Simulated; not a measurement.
Pt (fcc (Cu type)): measured values beside static-lattice DFT from the program (plane waves, PAW), each functional on its own relaxed cell.

Basis and source of the measured values:
- a, V: static lattice; 0 K; static lattice: zero-point anharmonic expansion removed; as given in Daniel Mejia-Rodriguez, S. B. Trickey, Physical review. B. (2018), arXiv:1807.09216

| quantity | measured | LDA | PBE | PBE+D3(BJ) | PBEsol | r²SCAN | r²SCAN+D4 |
|---|---|---|---|---|---|---|---|
| a (Å) | [?] | 3.894 | 3.970 | 3.928 | 3.918 | 3.940 | 3.929 |
| V (Å³/atom) | [?] | 14.76 | 15.64 | 15.16 | 15.04 | 15.29 | 15.17 |

Task: What belongs in the gaps?

Result: 
- a (Å), measured: 3.913
- V (Å³/atom), measured: 14.98

Errors where the measurement is reduced to the static lattice: a: LDA -0.5 %, PBE 1.5 %, PBE+D3(BJ) 0.4 %, PBEsol 0.1 %, r²SCAN 0.7 %, r²SCAN+D4 0.4 %; V: LDA -1.5 %, PBE 4.4 %, PBE+D3(BJ) 1.2 %, PBEsol 0.4 %, r²SCAN 2.1 %, r²SCAN+D4 1.3 %.

All cells were relaxed under the symmetry of their starts (and spin orders); stability against distortions was not tested throughout. Named crystals with no word on spin ran without spin polarisation. Spin–orbit coupling is left out wherever it is not named.

Potentials: the earlier of the program's two PAW sets. The files were generated under PBE; for other functionals the program regenerates the frozen cores, and for LDA and PBEsol the local potential too.

The program is a plane-wave DFT code.
